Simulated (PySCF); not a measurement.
C$_{3}$H$_{6}$Cl, charge -1, singlet, at the geometry of the source list (in this run its highest filled SCF level lies above zero, so its values depend strongly on the basis, on diffuse functions most of all); B3LYP/pcseg-1 run with PySCF.

Here is a job for PySCF.
```python
from pyscf import gto, scf, dft

mol = gto.M(
    atom='''
C     0.049790   -0.684144    0.000000
C     1.522748   -0.286968    0.000000
C    -0.842839    0.541121    0.000000
H    -0.179108   -1.293917    0.879201
H    -0.179108   -1.293917   -0.879201
Cl   -2.575649    0.097943    0.000000
H     1.772043    0.305904   -0.884730
H     1.772043    0.305904    0.884730
H    -0.669958    1.154036    0.886460
H    -0.669958    1.154036   -0.886460
''',
    basis='pcseg-1',
    charge=-1,
    spin=0,
    verbose=4,
)

mf = dft.RKS(mol)
mf.xc = 'b3lyp'
mf.kernel()
mf.analyze()
```

Question: What does PySCF print? Leave out banner, timings and long lists.

Answer: 
```
PySCF version 2.14.0

[INPUT] verbose = 4
[INPUT] num. atoms = 10
[INPUT] num. electrons = 42
[INPUT] charge = -1
[INPUT] spin (= nelec alpha-beta = 2S) = 0
[INPUT] symmetry False subgroup None
[INPUT] Mole.unit = angstrom
[INPUT] Symbol           X                Y                Z      unit          X                Y                Z       unit  Magmom
[INPUT]  1 C      0.049790000000  -0.684144000000   0.000000000000 AA    0.094089463742  -1.292844789764   0.000000000000 Bohr   0.0
[INPUT]  2 C      1.522748000000  -0.286968000000   0.000000000000 AA    2.877576676729  -0.542290926514   0.000000000000 Bohr   0.0
[INPUT]  3 C     -0.842839000000   0.541121000000   0.000000000000 AA   -1.592734877102   1.022570490251   0.000000000000 Bohr   0.0
[INPUT]  4 H     -0.179108000000  -1.293917000000   0.879201000000 AA   -0.338465066719  -2.445148757919   1.661449098444 Bohr   0.0
[INPUT]  5 H     -0.179108000000  -1.293917000000  -0.879201000000 AA   -0.338465066719  -2.445148757919  -1.661449098444 Bohr   0.0
[INPUT]  6 Cl    -2.575649000000   0.097943000000   0.000000000000 AA   -4.867271203010   0.185085445818   0.000000000000 Bohr   0.0
[INPUT]  7 H      1.772043000000   0.305904000000  -0.884730000000 AA    3.348675950953   0.578074780409  -1.671897394186 Bohr   0.0
[INPUT]  8 H      1.772043000000   0.305904000000   0.884730000000 AA    3.348675950953   0.578074780409   1.671897394186 Bohr   0.0
[INPUT]  9 H     -0.669958000000   1.154036000000   0.886460000000 AA   -1.266037134961   2.180811977889   1.675166620382 Bohr   0.0
[INPUT] 10 H     -0.669958000000   1.154036000000  -0.886460000000 AA   -1.266037134961   2.180811977889  -1.675166620382 Bohr   0.0

nuclear repulsion = 150.483161698838
number of shells = 24
number of NR pGTOs = 161
number of NR cGTOs = 90
basis = pcseg-1
ecp = {}

******** <class 'pyscf.dft.rks.RKS'> ********
method = RKS
initial guess = minao
damping factor = 0
level_shift factor = 0
DIIS = <class 'pyscf.scf.diis.CDIIS'>
diis_start_cycle = 1
diis_space = 8
diis_damp = 0
SCF conv_tol = 1e-09
SCF conv_tol_grad = None
SCF max_cycles = 50
direct_scf = True
direct_scf_tol = 1e-13
XC library pyscf.dft.libxc version 7.1.2
    S. Lehtola, C. Steigemann, M. J. T. Oliveira, and M. A. L. Marques,  SoftwareX 7, 1–5 (2018)
XC functionals = b3lyp
    P. J. Stephens, F. J. Devlin, C. F. Chabalowski, and M. J. Frisch,  J. Phys. Chem. 98, 11623 (1994)
radial grids:
    Treutler-Ahlrichs [JCP 102, 346 (1995); DOI:10.1063/1.469408] (M4) radial grids

becke partition: Becke, JCP 88, 2547 (1988); DOI:10.1063/1.454033
pruning grids: <function nwchem_prune>
grids dens level: 3
symmetrized grids: False
atomic radii adjust function: <function treutler_atomic_radii_adjust>
small_rho_cutoff = 0
Set gradient conv threshold to 3.16228e-05
Initial guess from minao.
tot grids = 120088
init E= -578.183195962022
  HOMO = -0.216863232730899  LUMO = -0.0280587991244916  gap/eV = 5.13763
cycle= 1 E= -577.93817975193  delta_E= 0.245  |g|= 0.597  |ddm|=    3
  HOMO = 0.182019420676717  LUMO = 0.232937884605213  gap/eV = 1.38556
cycle= 2 E= -577.267684031628  delta_E= 0.67  |g|= 1.39  |ddm|= 8.26
  HOMO = 0.0584236371458107  LUMO = 0.218074851089875  gap/eV = 4.34433
cycle= 3 E= -578.025870336985  delta_E= -0.758  |g|= 0.28  |ddm|= 7.89
  HOMO = 0.0610824435061086  LUMO = 0.194759742963444  gap/eV = 3.63754
cycle= 4 E= -578.051327228607  delta_E= -0.0255  |g|= 0.0645  |ddm|= 0.65
  HOMO = 0.0683369248993708  LUMO = 0.200926005446146  gap/eV = 3.60793
cycle= 5 E= -578.052355759775  delta_E= -0.00103  |g|= 0.0332  |ddm|= 0.191
  HOMO = 0.0669058536172349  LUMO = 0.201230314999655  gap/eV = 3.65515
cycle= 6 E= -578.052642426844  delta_E= -0.000287  |g|= 0.00743  |ddm|= 0.0493
  HOMO = 0.0665225629541553  LUMO = 0.201760104317738  gap/eV = 3.68000
cycle= 7 E= -578.052657968787  delta_E= -1.55e-05  |g|= 0.00133  |ddm|= 0.0135
  HOMO = 0.0664980073633101  LUMO = 0.201762120519504  gap/eV = 3.68072
cycle= 8 E= -578.052658400227  delta_E= -4.31e-07  |g|= 0.000354  |ddm|= 0.0021
  HOMO = 0.0665429541093645  LUMO = 0.2017689936252  gap/eV = 3.67969
cycle= 9 E= -578.052658432635  delta_E= -3.24e-08  |g|= 0.000148  |ddm|= 0.000852
  HOMO = 0.066540822528216  LUMO = 0.201764112266333  gap/eV = 3.67961
cycle= 10 E= -578.05265843803  delta_E= -5.4e-09  |g|= 2.58e-05  |ddm|= 0.00021
  HOMO = 0.0665452556070467  LUMO = 0.201764504315584  gap/eV = 3.67950
cycle= 11 E= -578.052658438245  delta_E= -2.15e-10  |g|= 2.52e-06  |ddm|= 6.69e-05
  HOMO = 0.0665453716579658  LUMO = 0.201764779181279  gap/eV = 3.67951
Extra cycle  E= -578.052658438245  delta_E= -1.14e-13  |g|= 2.89e-06  |ddm|= 1.26e-05
converged SCF energy = -578.052658438245
**** SCF Summaries ****
Total Energy =                        -578.052658438245203
Nuclear Repulsion Energy =             150.483161698837904
One-electron Energy =                -1099.829214726380997
Two-electron Energy =                  371.293394589297918
Two-electron Coulomb Energy =          418.303322540390923
DFT Exchange-Correlation Energy =      -47.009927951092990
HOMO-LUMO gap [eV] =                     3.679507495512576
**** MO energy ****
MO #1   energy= -101.323881262144  occ= 2
MO #2   energy= -10.0399737877039  occ= 2
MO #3   energy= -9.97977750388272  occ= 2
MO #4   energy= -9.89552327576315  occ= 2
MO #5   energy= -9.26522346372205  occ= 2
MO #6   energy= -7.03221611526112  occ= 2
MO #7   energy= -7.02447614269747  occ= 2
MO #8   energy= -7.02444287997873  occ= 2
MO #9   energy= -0.684749464973691 occ= 2
MO #10  energy= -0.563268163700275 occ= 2
MO #11  energy= -0.4473709383945   occ= 2
MO #12  energy= -0.372414264675604 occ= 2
MO #13  energy= -0.298162298194179 occ= 2
MO #14  energy= -0.246417030960251 occ= 2
MO #15  energy= -0.224143118988753 occ= 2
MO #16  energy= -0.202239400643709 occ= 2
MO #17  energy= -0.146156426490053 occ= 2
MO #18  energy= -0.132301538463252 occ= 2
MO #19  energy= -0.122685063576327 occ= 2
MO #20  energy= -0.12043773806806  occ= 2
MO #21  energy= 0.0665453716579658 occ= 2
MO #22  energy= 0.201764779181279  occ= 0
MO #23  energy= 0.227471662712309  occ= 0
MO #24  energy= 0.241913399852     occ= 0
MO #25  energy= 0.25354296345778   occ= 0
MO #26  energy= 0.281115653466718  occ= 0
MO #27  energy= 0.29499823244706   occ= 0
MO #28  energy= 0.333844571913737  occ= 0
MO #29  energy= 0.380106650335505  occ= 0
 ** Mulliken pop on meta-lowdin orthogonal AOs  **
 ** Mulliken pop  **
 ** Mulliken atomic charges  **
charge of    0C =     -0.13893
charge of    1C =     -0.72422
charge of    2C =     -0.14453
charge of    3H =      0.05650
charge of    4H =      0.05650
charge of    5Cl =     -0.29558
charge of    6H =      0.01439
charge of    7H =      0.01439
charge of    8H =      0.08074
charge of    9H =      0.08074

WARN: System has nonzero charge -1; the dipole moment is origin-dependent.
Location of origin: [0. 0. 0.]

Dipole moment(X, Y, Z, Debye): -1.27395,  1.83304, -0.00000
```
